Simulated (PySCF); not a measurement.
Working out the ionisation energy of Ar

Ar [Ar] (1S) → Ar⁺ [Ne] 3s2 3p5 (2P). Calculation: PySCF 2.14, in dyall-acv3z; scalar relativity by spin-free X2C-1e. Frozen: [Ne]; the 31 highest virtual orbitals dropped. Energies in hartree (1 hartree = 27.21139 eV):

| part | Ar (lower) | Ar⁺ (upper) |
| --- | --- | --- |
| UHF | -528.631798 | -528.097867 |
| CCSD correlation | -0.235598 | -0.198860 |
| (T) | -0.008151 | -0.006008 |

Q: What does Hartree-Fock give?

A: (-528.097867) − (-528.631798) = 0.533931 hartree = 14.529 eV.

Q: What do CCSD and CCSD(T) give?

A: The CCSD correlation energies differ by 0.036738 hartree = 1.000 eV and the triples by 0.002143 hartree = 0.058 eV, so CCSD gives 15.529 eV and CCSD(T) 15.587 eV.

Measured between the centres of the two terms (NIST): 15.819 eV, so CCSD(T) (valence) is off by -0.232 eV.

What remains against the reference includes basis incompleteness, the frozen core and higher excitations.

Time and hardware: of two of the runs behind this (PySCF), the shorter took 5.9 s of wall time and the longer 21 s, on one thread of Arm Neoverse V1. The hosts were shared with other jobs, which can slow a run. Work shared with other runs, such as the integrals, isn't counted.
